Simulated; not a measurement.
# CH2N (doublet): wave-function methods side by side at distance N1–C2 = 0.983 Å, cc-pVDZ, part 2 of 2

Gaussian basis; cc-pVDZ, core rule «outside noble gas», up to 2 orbitals frozen.

### Step 9. CASSCF and MRCISD+Q, 3 electrons in 3 orbitals

in.yaml reads:

```yaml
crystal:
  periodic: [false, false, false]
  atoms:
    - {symbol: N, position_ang: [0.000000, 0.000000, 0.533048]}
    - {symbol: C, position_ang: [0.000000, 0.000000, -0.449952]}
    - {symbol: H, position_ang: [0.000000, -0.937350, -1.022881]}
    - {symbol: H, position_ang: [0.000000, 0.937349, -1.022881]}
basis:
  gaussian: {orbitals: cc-pVDZ}
magnetization: {spin_polarized: false, initial_magnetization: 1}
correlation: {method: fic_mrcisd_q, electrons: outside_noble_gas, active_space: {window: {electrons: 3, orbitals: 3}}}
```

Launch:

```
$ dft run in.yaml --threads 1 --pin off --events-out ev --progress --plain --max-ram 2393MiB
```

Standard output, cut to the lines that bear on the results:

```text
Functional definition: HF
  name "HF"
  cite "Fock, Z. Phys. 61, 126 (1930) doi:10.1007/BF01340294"
  parent pbe
[...]
353 factors; integrals over basis functions are off by at most 8.5e-4 eV
[...]
mean field -2537.52085066 eV, -93.2521712685 hartree, gradient 7.3e-7 eV, S^2 0.750000; 0 other end points of the search recorded, 0 dependent functions left out
reference -2537.52085066 eV, -93.2521712685 hartree; 8, 7 occupied and 30, 31 virtual orbitals, 353 factors
state -2538.06882392 eV, -93.2723089144 hartree
contracted CI cycle   1: correlation 0.00000000 eV, 0.0000000000 hartree, residual 2.56e1 eV
contracted CI cycle   2: correlation -6.41552002 eV, -0.2357660123 hartree, residual 4.14e0 eV
contracted CI cycle   3: correlation -6.62068290 eV, -0.2433056091 hartree, residual 1.09e0 eV
contracted CI cycle   4: correlation -6.63709634 eV, -0.2439087918 hartree, residual 3.20e-1 eV
contracted CI cycle   5: correlation -6.63872467 eV, -0.2439686317 hartree, residual 1.01e-1 eV
contracted CI cycle   6: correlation -6.63888460 eV, -0.2439745091 hartree, residual 3.14e-2 eV
contracted CI cycle   7: correlation -6.63889877 eV, -0.2439750297 hartree, residual 7.98e-3 eV
contracted CI cycle   8: correlation -6.63889963 eV, -0.2439750612 hartree, residual 1.92e-3 eV
contracted CI cycle   9: correlation -6.63889967 eV, -0.2439750630 hartree, residual 4.74e-4 eV
state -2538.06882392 eV, -93.2723089144 hartree; corrected -2545.25740718 eV, -93.5364844764 hartree
Total energy: -2545.25740718 eV, -93.5364844764 hartree
```

Wall time 0.48 s (1 thread of Intel Xeon 6975P-C, shared host).

From the report: 5 determinants; active occupations 1.97, 1.00, 0.03.

### Step 10. CASSCF and NEVPT2, 3 electrons in 3 orbitals

Changes to in.yaml since step 9:

```diff
@@ -10,2 +10,2 @@
 magnetization: {spin_polarized: false, initial_magnetization: 1}
-correlation: {method: fic_mrcisd_q, electrons: outside_noble_gas, active_space: {window: {electrons: 3, orbitals: 3}}}
+correlation: {method: sc_nevpt2, electrons: outside_noble_gas, active_space: {window: {electrons: 3, orbitals: 3}}}
```

The command is unchanged.

Standard output:

```text
Functional definition: HF
  name "HF"
  cite "Fock, Z. Phys. 61, 126 (1930) doi:10.1007/BF01340294"
  parent pbe
  exchange = exact_x
  correlation = 0
353 factors; integrals over basis functions are off by at most 8.5e-4 eV
mean field evaluation 1: about -2535.1773 eV, gradient 2.7e1 eV
mean field evaluation 2: about -2535.1798 eV, gradient 2.7e1 eV
mean field evaluation 4: about -2537.4526 eV, gradient 2.3e0 eV
mean field evaluation 8: about -2537.5208 eV, gradient 5.4e-2 eV
mean field -2537.52085066 eV, -93.2521712685 hartree, gradient 7.3e-7 eV, S^2 0.750000; 0 other end points of the search recorded, 0 dependent functions left out
reference -2537.52085066 eV, -93.2521712685 hartree; 8, 7 occupied and 30, 31 virtual orbitals, 353 factors
state -2538.06882392 eV, -93.2723089144 hartree
state -2538.06882392 eV, -93.2723089144 hartree; corrected -2544.54852411 eV, -93.5104335040 hartree
Total energy: -2544.54852411 eV, -93.5104335040 hartree
```

Run time: 0.39 s. Hardware: 1 thread of Intel Xeon 6975P-C, shared host.

From the report: 5 determinants; active occupations 1.97, 1.00, 0.03.

### Step 11. CASSCF and MRCISD+Q, 11 electrons in 10 orbitals

Changes to in.yaml since step 10:

```diff
@@ -10,2 +10,2 @@
 magnetization: {spin_polarized: false, initial_magnetization: 1}
-correlation: {method: sc_nevpt2, electrons: outside_noble_gas, active_space: {window: {electrons: 3, orbitals: 3}}}
+correlation: {method: fic_mrcisd_q, electrons: outside_noble_gas, active_space: {window: {electrons: 11, orbitals: 10}, shells: [{species: C, l: s, shell: 2}, {species: C, l: p, shell: 2}, {species: H, l: s, shell: 1}, {species: "N", l: s, shell: 2}, {species: "N", l: p, shell: 2}]}}
```

The command is unchanged.

Standard output, cut to the lines that bear on the results:

```text
Functional definition: HF
  name "HF"
  cite "Fock, Z. Phys. 61, 126 (1930) doi:10.1007/BF01340294"
  parent pbe
[...]
699 factors; integrals over basis functions are off by at most 1.7e-7 eV
[...]
mean field -2537.52089314 eV, -93.2521728294 hartree, gradient 7.3e-7 eV, S^2 0.750000; 0 other end points of the search recorded, 0 dependent functions left out
reference -2537.52089314 eV, -93.2521728294 hartree; 8, 7 occupied and 30, 31 virtual orbitals, 699 factors
state -2540.45067805 eV, -93.3598404391 hartree
contracted CI cycle   1: correlation 0.00000000 eV, 0.0000000000 hartree, residual 2.16e1 eV
contracted CI cycle   2: correlation -4.45965969 eV, -0.1638894706 hartree, residual 3.95e0 eV
contracted CI cycle   3: correlation -4.61090758 eV, -0.1694477280 hartree, residual 7.74e-1 eV
contracted CI cycle   4: correlation -4.61751802 eV, -0.1696906573 hartree, residual 1.91e-1 eV
contracted CI cycle   5: correlation -4.61790125 eV, -0.1697047409 hartree, residual 4.54e-2 eV
contracted CI cycle   6: correlation -4.61792206 eV, -0.1697055054 hartree, residual 1.08e-2 eV
contracted CI cycle   7: correlation -4.61792321 eV, -0.1697055477 hartree, residual 2.51e-3 eV
contracted CI cycle   8: correlation -4.61792327 eV, -0.1697055499 hartree, residual 5.44e-4 eV
state -2540.45067805 eV, -93.3598404391 hartree; corrected -2545.31142289 eV, -93.5384695171 hartree
Total energy: -2545.31142289 eV, -93.5384695171 hartree
Checks for a lower state left out: starts, orbital_swaps
```

Run time: 8.5 s. Hardware: 1 thread of Intel Xeon 6975P-C, shared host; peak memory 0.57 GiB.

From the report: 13,328 determinants; active occupations 2.00, 1.99, 1.98, 1.97, 1.96, 1.00, 0.04, 0.02, 0.02, 0.01.

### Step 12. CASSCF and NEVPT2, 11 electrons in 10 orbitals

in.yaml reads:

```yaml
crystal:
  periodic: [false, false, false]
  atoms:
    - {symbol: N, position_ang: [0.000000, 0.000000, 0.533048]}
    - {symbol: C, position_ang: [0.000000, 0.000000, -0.449952]}
    - {symbol: H, position_ang: [0.000000, -0.937350, -1.022881]}
    - {symbol: H, position_ang: [0.000000, 0.937349, -1.022881]}
basis:
  gaussian: {orbitals: cc-pVDZ}
magnetization: {spin_polarized: false, initial_magnetization: 1}
correlation: {method: sc_nevpt2, electrons: outside_noble_gas, active_space: {window: {electrons: 11, orbitals: 10}, shells: [{species: C, l: s, shell: 2}, {species: C, l: p, shell: 2}, {species: H, l: s, shell: 1}, {species: "N", l: s, shell: 2}, {species: "N", l: p, shell: 2}]}}
```

The command is unchanged.

Standard output:

```text
Functional definition: HF
  name "HF"
  cite "Fock, Z. Phys. 61, 126 (1930) doi:10.1007/BF01340294"
  parent pbe
  exchange = exact_x
  correlation = 0
699 factors; integrals over basis functions are off by at most 1.7e-7 eV
mean field evaluation 1: about -2535.1773 eV, gradient 2.7e1 eV
mean field evaluation 2: about -2535.1799 eV, gradient 2.7e1 eV
mean field evaluation 4: about -2537.4526 eV, gradient 2.3e0 eV
mean field evaluation 8: about -2537.5209 eV, gradient 5.4e-2 eV
mean field -2537.52089314 eV, -93.2521728294 hartree, gradient 7.3e-7 eV, S^2 0.750000; 0 other end points of the search recorded, 0 dependent functions left out
reference -2537.52089314 eV, -93.2521728294 hartree; 8, 7 occupied and 30, 31 virtual orbitals, 699 factors
state -2540.45067805 eV, -93.3598404391 hartree
state -2540.45067805 eV, -93.3598404391 hartree; corrected -2544.39458729 eV, -93.5047764305 hartree
Total energy: -2544.39458729 eV, -93.5047764305 hartree
Checks for a lower state left out: starts, orbital_swaps
```

It took 4 s on 1 thread of Intel Xeon 6975P-C, shared host.

From the report: 13,328 determinants; active occupations 2.00, 1.99, 1.98, 1.97, 1.96, 1.00, 0.04, 0.02, 0.02, 0.01.

### Step 13. How many determinants matter

Natural occupations of the CASSCF valence state about the gap (report; correlated orbitals 2 to 10): 1.991, 1.977, 1.974, 1.963, 1.002, 0.040, 0.024, 0.023, 0.010. The count of effectively unpaired electrons, Σ n²(2 − n)², is 1.02; a single determinant of this spin has 1.

### Step 14. The ladder

The yardstick is UCCSDT(Q), where the cluster series has nearly closed. Rows without a time come out of other runs: HF, MP2 and CCSD of CCSD(T), CCSDT of CCSDT(Q), CASSCF and MRCISD of the multireference runs. The times of RCCSD(T), UCCSD(T) include forces.

Differences are taken before rounding.

| method | energy from the lowest RHF (kJ/mol) | from UCCSDT(Q) (kJ/mol) | time |
| --- | --- | --- | --- |
| RHF | 0.0 | +754.2 |  |
| UHF | -22.2 | +732.0 |  |
| RMP2 | -668.5 | +85.7 |  |
| UMP2 | -665.5 | +88.7 |  |
| CISD | -684.7 | +69.5 | 1.6 s |
| RCCSD | -731.8 | +22.4 |  |
| UCCSD | -732.3 | +21.9 |  |
| RCCSD(T) | -751.5 | +2.7 | 1.7 s |
| UCCSD(T) | -751.4 | +2.8 | 1.8 s |
| BCCD(T) | -751.5 | +2.7 | 0.96 s |
| RCCSDT | -752.9 | +1.3 |  |
| UCCSDT | -753.0 | +1.2 |  |
| RCCSDT(Q) | -754.2 | +0.1 | 12 s |
| UCCSDT(Q) | -754.2 | 0 | 10 s |
| CASSCF pair | -52.9 | +701.3 |  |
| NEVPT2 pair | -678.1 | +76.1 | 0.39 s |
| MRCISD pair | -693.4 | +60.8 |  |
| MRCISD+Q pair | -746.5 | +7.7 | 0.48 s |
| CASSCF valence | -282.7 | +471.5 |  |
| NEVPT2 valence | -663.2 | +91.0 | 4 s |
| MRCISD valence | -728.2 | +26.0 |  |
| MRCISD+Q valence | -751.7 | +2.5 | 8.5 s |

Among the levels timed on like hardware and quicker than the yardstick, those that no quicker one beats, quickest first: NEVPT2 pair (0.39 s, +76.1 kJ/mol); MRCISD+Q pair (0.48 s, +7.7 kJ/mol); BCCD(T) (0.96 s, +2.7 kJ/mol); RCCSD(T) (1.7 s, +2.7 kJ/mol); MRCISD+Q valence (8.5 s, +2.5 kJ/mol).

### Step 15. Outcome

This closing draws on all 2 parts.

| quantity | value |
| --- | --- |
| UCCSDT(Q) below the RHF energy | -7.8168 eV |
| RMP2 from UCCSDT(Q) | +85.7 kJ/mol |
| UMP2 from UCCSDT(Q) | +88.7 kJ/mol |
| RCCSD from UCCSDT(Q) | +22.4 kJ/mol |
| RCCSD(T) from UCCSDT(Q) | +2.7 kJ/mol |
| UCCSD(T) from UCCSDT(Q) | +2.8 kJ/mol |
| RCCSDT(Q) from UCCSDT(Q) | +0.1 kJ/mol |
| NEVPT2 pair from UCCSDT(Q) | +76.1 kJ/mol |
| MRCISD+Q pair from UCCSDT(Q) | +7.7 kJ/mol |
| NEVPT2 valence from UCCSDT(Q) | +91.0 kJ/mol |
| levels within 1 kcal/mol (43 meV) | RCCSD(T), UCCSD(T), BCCD(T), RCCSDT, UCCSDT, RCCSDT(Q), MRCISD+Q valence |
| T1 diagnostic | 0.023 |
| effectively unpaired electrons | 1.02 |

In words: RCCSD(T) lands +2.7 kJ/mol from the yardstick (0.4 % of the correlation energy). One determinant dominates. Of the multireference levels listed MRCISD+Q valence comes nearest in total energy (+2.5 kJ/mol), which doesn't show that its space is the better one. These misses are within one basis, not against nature; the frozen cores of restricted and unrestricted runs differ, which can shift their rows.

MRCISD+Q valence reaches 2.5 kJ/mol from the reference in 8.5 s, where UCCSDT(Q) took 10 s; the quickest level in the cost chart, NEVPT2 pair, takes 0.39 s and misses by 76.1 kJ/mol.
